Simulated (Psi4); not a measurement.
# C2H6O (dimethyl ether): M06-L/cc-pVDZ, part 2 of 2

Psi4 1.11. Earlier steps stand in the parts before.

## Step 3: The distorted shape: energy and gradient at M06-L/cc-pVDZ

File input.json:

```json
{
  "schema_name": "qcschema_input",
  "schema_version": 1,
  "molecule": {
    "schema_name": "qcschema_molecule",
    "schema_version": 2,
    "symbols": ["C", "O", "C", "H", "H", "H", "H", "H", "H"],
    "geometry": [-0.93239087, 0.58414836, -2.48717627, 0.91305897, -1.30652263, -2.39391828, 0.75369837, -2.74229874, -0.17983957, -2.84944243, -0.21647191, -2.4358891, -0.68661309, 1.61300975, -4.25531741, -0.591352, 2.98026817, 0.36505729, -1.08413588, -3.69923715, -0.02063014, 2.24255689, -4.16499795, -0.24705712, 1.02202058, -1.56758829, 1.51331725],
    "molecular_charge": 0,
    "molecular_multiplicity": 1,
    "fix_symmetry": "c1",
    "fix_com": true,
    "fix_orientation": true
  },
  "driver": "gradient",
  "model": {
    "method": "m06-l",
    "basis": "cc-pVDZ"
  },
  "keywords": {
    "puream": true,
    "e_convergence": 1e-09,
    "d_convergence": 1e-08,
    "scf_type": "pk",
    "dft_radial_points": 99,
    "dft_spherical_points": 590,
    "scf_properties": ["WIBERG_LOWDIN_INDICES", "DIPOLE", "MAYER_INDICES"]
  }
}
```

Launch:

```console
$ psi4 --qcschema input.json -n 1 --memory 1600MB
```

stdout:

```text
Psi4 1.11 release

gradient() will perform analytic gradient computation.

   => Loading Basis Set <=

    Name: CC-PVDZ
    Role: ORBITAL
    Keyword: BASIS

         ---------------------------------------------------------
                                   SCF
                              RKS Reference
                        1 Threads,   1525 MiB Core
         ---------------------------------------------------------

  ==> Geometry <==

    Molecular point group: c1
    Full point group: C1

    Geometry (in Bohr), charge = 0, multiplicity = 1:

       Center              X                  Y                   Z               Mass
    ------------   -----------------  -----------------  -----------------  -----------------
         C           -0.932390870000     0.584148360000    -2.487176270000    12.000000000000
         O            0.913058970000    -1.306522630000    -2.393918280000    15.994914619570
         C            0.753698370000    -2.742298740000    -0.179839570000    12.000000000000
         H           -2.849442430000    -0.216471910000    -2.435889100000     1.007825032230
         H           -0.686613090000     1.613009750000    -4.255317410000     1.007825032230
         H           -0.591352000000     2.980268170000     0.365057290000     1.007825032230
         H           -1.084135880000    -3.699237150000    -0.020630140000     1.007825032230
         H            2.242556890000    -4.164997950000    -0.247057120000     1.007825032230
         H            1.022020580000    -1.567588290000     1.513317250000     1.007825032230

  Running in c1 symmetry.

  Rotational constants: A =      0.32484  B =      0.24801  C =      0.15603 [cm^-1]
  Rotational constants: A =   9738.57592  B =   7435.22757  C =   4677.74684 [MHz]
  Nuclear repulsion =   82.099449999035215

  Charge       = 0
  Multiplicity = 1
  Electrons    = 26
  Nalpha       = 13
  Nbeta        = 13

  ==> Algorithm <==

  SCF Algorithm Type is PK.
  DIIS enabled.
  MOM disabled.
  Fractional occupation disabled.
  Guess Type is SAD.
  Energy threshold   = 1.00e-09
  Density threshold  = 1.00e-08
  Integral threshold = 1.00e-12

  ==> Primary Basis <==

  Basis Set: CC-PVDZ
    Blend: CC-PVDZ
    Number of shells: 36
    Number of basis functions: 72
    Number of Cartesian functions: 75
    Spherical Harmonics?: true
    Max angular momentum: 2

  ==> DFT Potential <==

   => LibXC <=

    Version 7.1.2

   => Composite Functional: M06-L <=

    M06-L Meta-GGA XC Functional

    Deriv               =              1
    GGA                 =           TRUE
    Meta                =           TRUE

    Exchange Hybrid     =          FALSE
    MP2 Hybrid          =          FALSE

   => Exchange Functionals <=

    1.0000   XC_MGGA_X_M06_L

   => Correlation Functionals <=

    1.0000   XC_MGGA_C_M06_L

   => LibXC Density Thresholds  <==

    XC_MGGA_C_M06_L:  1.00E-12
    XC_MGGA_X_M06_L:  1.00E-15

   => Molecular Quadrature <=

    Radial Scheme          =       TREUTLER
    Pruning Scheme         =           NONE
    Nuclear Scheme         =       TREUTLER

    Blocking Scheme        =         OCTREE
    BS radius alpha        =              1
    Pruning alpha          =              1
    Radial Points          =             99
    Spherical Points       =            590
    Total Points           =         498769
    Total Blocks           =           3556
    Max Points             =            256
    Max Functions          =             72
    Weights Tolerance      =       1.00E-15

  ==> Integral Setup <==

  Using in-core PK algorithm.
   Calculation information:
      Number of atoms:                   9
      Number of AO shells:              36
      Number of primitives:             96
      Number of atomic orbitals:        75
      Number of basis functions:        72

      Integral cutoff                 1.00e-12
      Number of threads:                 1

  Performing in-core PK
  Using 6909012 doubles for integral storage.
  We computed 221821 shell quartets total.
  Whereas there are 222111 unique shell quartets.

  ==> DiskJK: Disk-Based J/K Matrices <==

    J tasked:                  Yes
    K tasked:                   No
    wK tasked:                  No
    Memory [MiB]:              205
    Schwarz Cutoff:          1E-12

  Cached 33.4% of DFT collocation blocks in 0.785 [GiB].

  Minimum eigenvalue in the overlap matrix is 1.4456790316E-02.
  Reciprocal condition number of the overlap matrix is 2.8747420392E-03.
    Using symmetric orthogonalization.

  ==> Pre-Iterations <==

  SCF Guess: Superposition of Atomic Densities via on-the-fly atomic UHF (no occupation information).

   -------------------------
    Irrep   Nso     Nmo
   -------------------------
     A         72      72
   -------------------------
    Total      72      72
   -------------------------

  ==> Iterations <==

                        Total Energy        Delta E     RMS |[F,P]|

   @RKS iter SAD:  -154.26870505037994   -1.54269e+02   0.00000e+00
   @RKS iter   1:  -154.57826690802051   -3.09562e-01   9.85447e-03 DIIS/ADIIS
   @RKS iter   2:  -154.03483172912581    5.43435e-01   1.59662e-02 DIIS/ADIIS
   @RKS iter   3:  -154.86190946172826   -8.27078e-01   3.71102e-03 DIIS/ADIIS
   @RKS iter   4:  -154.88435045416077   -2.24410e-02   1.82093e-03 DIIS/ADIIS
   @RKS iter   5:  -154.89056616319945   -6.21571e-03   7.84878e-04 DIIS/ADIIS
   @RKS iter   6:  -154.89303836134340   -2.47220e-03   1.14967e-04 DIIS/ADIIS
   @RKS iter   7:  -154.89307416170317   -3.58004e-05   2.49165e-05 DIIS
   @RKS iter   8:  -154.89307528933693   -1.12763e-06   1.00965e-05 DIIS
   @RKS iter   9:  -154.89307587043029   -5.81093e-07   1.74689e-06 DIIS
   @RKS iter  10:  -154.89307588361592   -1.31856e-08   3.46609e-07 DIIS
   @RKS iter  11:  -154.89307588409926   -4.83340e-10   5.90909e-08 DIIS
   @RKS iter  12:  -154.89307588411037   -1.11129e-11   2.17252e-08 DIIS
   @RKS iter  13:  -154.89307588411268   -2.30216e-12   3.68917e-09 DIIS
  Energy and wave function converged.

  ==> Post-Iterations <==

   Electrons on quadrature grid:
      Ntotal   =   26.0000004174 ; deviation = 4.174e-07

    Orbital Energies [Eh]
    ---------------------

    Doubly Occupied:

       1A    -19.015326     2A    -10.145756     3A    -10.109249
       4A     -1.041175     5A     -0.693500     6A     -0.597890
       7A     -0.458342     8A     -0.448519     9A     -0.425335
      10A     -0.356480    11A     -0.323045    12A     -0.283836
      13A     -0.223804

    Virtual:

      14A     -0.075348    15A      0.076160    16A      0.105434
      17A      0.111739    18A      0.117669    19A      0.137546
      20A      0.143064    21A      0.211793    22A      0.414461
      23A      0.447957    24A      0.457464    25A      0.482129
      26A      0.499636    27A      0.536099    28A      0.550932
      29A      0.582660    30A      0.604202    31A      0.618972
      32A      0.629631    33A      0.684356    34A      0.820363
      35A      0.840628    36A      0.864840    37A      0.925826
      38A      0.991532    39A      1.005528    40A      1.159640
      41A      1.176719    42A      1.323305    43A      1.343090
      44A      1.358839    45A      1.384159    46A      1.428974
      47A      1.496445    48A      1.569110    49A      1.591336
      50A      1.609643    51A      1.620780    52A      1.668624
      53A      1.684433    54A      1.742552    55A      1.784373
      56A      1.825414    57A      1.918735    58A      1.944463
      59A      2.052723    60A      2.083606    61A      2.138033
      62A      2.187083    63A      2.394272    64A      2.420020
      65A      2.432758    66A      2.453156    67A      2.476465
      68A      2.920525    69A      2.993154    70A      3.030517
      71A      3.219880    72A      3.303371

    Final Occupation by Irrep:
              A
    DOCC [    13 ]
    NA   [    13 ]
    NB   [    13 ]

  @RKS Final Energy:  -154.89307588411268

   => Energetics <=

    Nuclear Repulsion Energy =             82.0994499990352153
    One-Electron Energy =                -371.7043584876609543
    Two-Electron Energy =                 156.2193727803417005
    DFT Exchange-Correlation Energy =     -21.5075401758286624
    Empirical Dispersion Energy =           0.0000000000000000
    VV10 Nonlocal Energy =                  0.0000000000000000
    Total Energy =                       -154.8930758841126760

Computation Completed

Properties will be evaluated at   0.000000,   0.000000,   0.000000 [a0]

Properties computed using the SCF density matrix

 Multipole Moments:

 ------------------------------------------------------------------------------------
     Multipole            Electronic (a.u.)      Nuclear  (a.u.)        Total (a.u.)
 ------------------------------------------------------------------------------------

 L = 1.  Multiply by 2.5417464519 to convert [e a0] to [Debye]
 Dipole X            :         -4.5377307            4.2853508           -0.2523799
 Dipole Y            :         27.9065523          -28.4561007           -0.5495484
 Dipole Z            :         40.1900846          -40.2339605           -0.0438759
 Magnitude           :                                                    0.6063202

 ------------------------------------------------------------------------------------

  Mayer Bond Indices:

  Irrep: 1 Size: 9 x 9

                 1                   2                   3                   4                   5

    1     0.00000000000000     1.11010000639677     0.01724768330713     0.94344180788180     0.96526974107129
    2     1.11010000639677     0.00000000000000     0.98265622778891     0.01339767100587     0.00454255459026
    3     0.01724768330713     0.98265622778891     0.00000000000000     0.00008505099923     0.00943695756805
    4     0.94344180788180     0.01339767100587     0.00008505099923     0.00000000000000    -0.00454823933177
    5     0.96526974107129     0.00454255459026     0.00943695756805    -0.00454823933177     0.00000000000000
    6     0.80899924173706     0.11271060371258    -0.00190199248659     0.01605262166742     0.01025319759340
    7     0.00215246313816     0.01371689839640     0.96415848215823     0.00789861562029     0.00025756880777
    8     0.01026512543699     0.00265547295282     0.97864554105115     0.00022455784719     0.00355954862756
    9     0.00458605158090     0.01155728777931     0.95658419251916    -0.00050031362623     0.00054248821724

                 6                   7                   8                   9

    1     0.80899924173706     0.00215246313816     0.01026512543699     0.00458605158090
    2     0.11271060371258     0.01371689839640     0.00265547295282     0.01155728777931
    3    -0.00190199248659     0.96415848215823     0.97864554105115     0.95658419251916
    4     0.01605262166742     0.00789861562029     0.00022455784719    -0.00050031362623
    5     0.01025319759340     0.00025756880777     0.00355954862756     0.00054248821724
    6     0.00000000000000     0.00241643613528     0.00023299344175     0.03029975135068
    7     0.00241643613528     0.00000000000000    -0.00322381053607    -0.00516490406410
    8     0.00023299344175    -0.00322381053607     0.00000000000000    -0.00294886254316
    9     0.03029975135068    -0.00516490406410    -0.00294886254316     0.00000000000000

  Atomic Valences:

 #  #
 Irrep: 1
      1:    3.862062120550081
      2:    2.251336722622917
      3:    3.906912142905260
      4:    0.976051772063800
      5:    0.989313817143811
      6:    0.979062853151566
      7:    0.982211749655951
      8:    0.989410566278227
      9:    0.994955691213804

  Wiberg Bond Indices using Orthogonal Lowdin Orbitals:

  Irrep: 1 Size: 9 x 9

                 1                   2                   3                   4                   5

    1     0.00000000000000     1.36739904981583     0.10685057543439     0.99020215147443     1.00031818674839
    2     1.36739904981583     0.00000000000000     1.24581642677198     0.04715690542686     0.03998978923518
    3     0.10685057543439     1.24581642677198     0.00000000000000     0.01302616441571     0.01428115756364
    4     0.99020215147443     0.04715690542686     0.01302616441571     0.00000000000000     0.04355371344437
    5     1.00031818674839     0.03998978923518     0.01428115756364     0.04355371344437     0.00000000000000
    6     0.78876157109244     0.12828371177358     0.01555512873823     0.02581760082886     0.02173827467356
    7     0.01273251789948     0.04615332566152     0.97166506424821     0.00567224457071     0.00075618706565
    8     0.01540182294769     0.03624994132756     0.97835079363113     0.00079673363367     0.00177208387430
    9     0.01792636225175     0.04233589602881     0.96598669681392     0.00076639383587     0.00118883532292

                 6                   7                   8                   9

    1     0.78876157109244     0.01273251789948     0.01540182294769     0.01792636225175
    2     0.12828371177358     0.04615332566152     0.03624994132756     0.04233589602881
    3     0.01555512873823     0.97166506424821     0.97835079363113     0.96598669681392
    4     0.02581760082886     0.00567224457071     0.00079673363367     0.00076639383587
    5     0.02173827467356     0.00075618706565     0.00177208387430     0.00118883532292
    6     0.00000000000000     0.00292036723234     0.00043347992760     0.01924033264038
    7     0.00292036723234     0.00000000000000     0.04151740800381     0.03998190242412
    8     0.00043347992760     0.04151740800381     0.00000000000000     0.04131373468878
    9     0.01924033264038     0.03998190242412     0.04131373468878     0.00000000000000

  Atomic Valences:

 #  #
 Irrep: 1
      1:    4.299592237664391
      2:    2.953385046041320
      3:    4.311532007617192
      4:    1.126991907630487
      5:    1.123598227928014
      6:    1.002750466907002
      7:    1.121399017105820
      8:    1.115835998034540
      9:    1.128740154006549

	total time  =         42 seconds =       0.70 minutes

         ------------------------------------------------------------
                                   SCF GRAD
         ------------------------------------------------------------

  ==> Geometry <==

    Molecular point group: c1
    Full point group: C1

    Geometry (in Bohr), charge = 0, multiplicity = 1:

       Center              X                  Y                   Z               Mass
    ------------   -----------------  -----------------  -----------------  -----------------
         C           -0.932390870000     0.584148360000    -2.487176270000    12.000000000000
         O            0.913058970000    -1.306522630000    -2.393918280000    15.994914619570
         C            0.753698370000    -2.742298740000    -0.179839570000    12.000000000000
         H           -2.849442430000    -0.216471910000    -2.435889100000     1.007825032230
         H           -0.686613090000     1.613009750000    -4.255317410000     1.007825032230
         H           -0.591352000000     2.980268170000     0.365057290000     1.007825032230
         H           -1.084135880000    -3.699237150000    -0.020630140000     1.007825032230
         H            2.242556890000    -4.164997950000    -0.247057120000     1.007825032230
         H            1.022020580000    -1.567588290000     1.513317250000     1.007825032230

  Nuclear repulsion =   82.099449999035215

  ==> Basis Set <==

  Basis Set: CC-PVDZ
    Blend: CC-PVDZ
    Number of shells: 36
    Number of basis functions: 72
    Number of Cartesian functions: 75
    Spherical Harmonics?: true
    Max angular momentum: 2

  ==> DirectJKGrad: Integral-Direct SCF Gradients <==

    Gradient:                    1
    J tasked:                  Yes
    K tasked:                   No
    wK tasked:                  No
    Integrals threads:           1
    Schwarz Cutoff:          1E-12

  ==> DFT Potential <==

   => LibXC <=

    Version 7.1.2

   => Composite Functional: M06-L <=

    M06-L Meta-GGA XC Functional

    Deriv               =              1
    GGA                 =           TRUE
    Meta                =           TRUE

    Exchange Hybrid     =          FALSE
    MP2 Hybrid          =          FALSE

   => Exchange Functionals <=

    1.0000   XC_MGGA_X_M06_L

   => Correlation Functionals <=

    1.0000   XC_MGGA_C_M06_L

   => LibXC Density Thresholds  <==

    XC_MGGA_C_M06_L:  1.00E-12
    XC_MGGA_X_M06_L:  1.00E-15

   => Molecular Quadrature <=

    Radial Scheme          =       TREUTLER
    Pruning Scheme         =           NONE
    Nuclear Scheme         =       TREUTLER

    Blocking Scheme        =         OCTREE
    BS radius alpha        =              1
    Pruning alpha          =              1
    Radial Points          =             99
    Spherical Points       =            590
    Total Points           =         498769
    Total Blocks           =           3556
    Max Points             =            256
    Max Functions          =             72
    Weights Tolerance      =       1.00E-15

  -Total Gradient:
     Atom            X                  Y                   Z
    ------   -----------------  -----------------  -----------------
       1       -0.024757056205     0.002013848932    -0.022462504647
       2        0.017478781227    -0.034920574059    -0.001785816807
       3        0.001750024309     0.007867565342    -0.004317217569
       4        0.004124505019    -0.004774017983    -0.014763091789
       5       -0.005245085335    -0.010302535948    -0.002127577214
       6        0.006674361958     0.040249134111     0.046460531338
       7        0.002739841294     0.001274107854    -0.001003868821
       8       -0.002618277828     0.002668925497     0.001027280869
       9       -0.000156412079    -0.004102194155    -0.001024484064

	total time  =          6 seconds =       0.10 minutes

    Psi4 run time: 0:00:48.28
```

Run time: 50 s. Hardware: 1 thread of Intel Xeon at 2.70GHz, shared host; peak memory 1.1 GiB.

## Step 4: Outcome

This closing draws on all 2 parts.

Level: M06-L/cc-pVDZ.

| quantity | value |
| --- | --- |
| first shape: total energy | -155.00462 Eh |
| first shape: dipole moment | 1.13 D |
| first shape: HOMO energy | -5.84 eV |
| first shape: LUMO energy | 2.02 eV |
| first shape: HOMO–LUMO gap | 7.86 eV |
| distorted shape: total energy | -154.89308 Eh |
| distorted shape: dipole moment | 1.54 D |
| distorted shape: HOMO energy | -6.09 eV |
| distorted shape: LUMO energy | -2.05 eV |
| distorted shape: HOMO–LUMO gap | 4.04 eV |
| distorted shape: largest force on an atom | 3.179 eV/Å |
| energy change with the C1–H6 bond stretched from 1.100 to 1.980 Å | 3.035 eV |

With the C1–H6 bond stretched from 1.100 to 1.980 Å the energy rises by 3.04 eV (293 kJ/mol). The first shape isn't relaxed at this level, so the change isn't measured from a minimum. A restricted reference can't describe the breaking bond well at this length. The measured dipole moment is 1.30 D (NIST CCCBDB); the computed value is 0.17 D (13 %) too low.
